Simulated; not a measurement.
RhPb in space group P6/mmm (No. 191; Rh on 3f, Pb on 2d, Pb on 1a), PBE (plane waves, PAW), all energies at zero smearing, with the estimated change up to a 700 eV cutoff added, with one set of potentials and settings (totals compare only within such a set). Cell of 6 atoms (3 Rh, 3 Pb): -54928.318 eV.

```csv
element,reference phase,E (eV/atom)
Rh,"Fm-3m, 1 atoms in the cell",-6402.8911
Pb,"Fm-3m, 1 atoms in the cell",-11906.4191
```

Formation energy per atom, worked out: (-54928.318 − 3×(-6402.8911) − 3×(-11906.4191))/6 = -0.064 eV/atom (-6 kJ per mol of atoms), at 0 K, without zero-point energy or fitted corrections.

Measured, for comparison: ΔH_f (eV/atom) -0.17 [room temperature; 298 K; as given in Amanda Wang, Ryan Kingsbury, Matthew McDermott et al., Scientific Reports (2021), doi:10.1038/s41598-021-94550-5] against -0.06. The calculation is for a static lattice.

The workflow started from a Materials Project entry (that database holds measured and hypothetical structures alike); the Crystallography Open Database files this formula in space group No. 191, but the cells were not matched. Its standing as an ambient phase is unchecked. Symmetry was held in the PBE relaxation; whether a distortion lowers the energy is not shown. No spin polarisation was allowed. The references are the lowest solids computed at this level, not always the standard phases. Spin–orbit coupling is left out wherever it is not named.

Potentials: the later of the program's two PAW sets.
